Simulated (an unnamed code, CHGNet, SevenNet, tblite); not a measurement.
## How well does each level of theory give the elastic constant C11 of zinc-blende BP?

Reference value: 315 GPa (measured, temperature not stated, no zero-point or thermal correction, sources range from 315 to 354; as tabulated in Råsander and Moram (2015), arXiv:1505.02379).

```csv
level (code),value (GPa),cell (Å³/atom),difference (%)
GFN1-xTB (tblite),305,11.96,-3.2
GFN2-xTB (tblite),325,11.90,+3.2
CHGNet 0.3.0 (CHGNet),144,11.71,-54
SevenNet-l3i5 (SevenNet),190,11.74,-40
LDA (unnamed code),359,11.32,+14.0
PBE (unnamed code),340,11.76,+7.9
PBEsol (unnamed code),347,11.54,+10.2
r²SCAN (unnamed code),361,11.67,+14.6
HSE06 (unnamed code),367,11.57,+16.5
PBE0 (unnamed code),368,11.57,+16.8
```

The reference's temperature isn't stated, so close values are not ranked against it. Off by more than 31 % (a bound picked here): CHGNet 0.3.0 (-54 %), SevenNet-l3i5 (-40 %).

The measured value isn't corrected to a static lattice, so vibrations enter the comparison. A static lattice is as a rule stiffer than a warm one, by over a tenth in soft solids.  GFN1-xTB, GFN2-xTB: the method was fitted mainly to molecules. GFN1-xTB, GFN2-xTB: the run uses a supercell at the zone centre in place of a k mesh. Each level is taken at its own relaxed cell. Cutoffs and k meshes differ between the levels. The unnamed code's density-functional and Hartree–Fock values are scalar-relativistic unless marked +SOC, with PAW data made under PBE.

Machine-learned potentials (CHGNet 0.3.0, SevenNet-l3i5) are trained on DFT data, which may include these solids.

Differences are worked out from the printed values.

The unnamed code is an electronic-structure program.
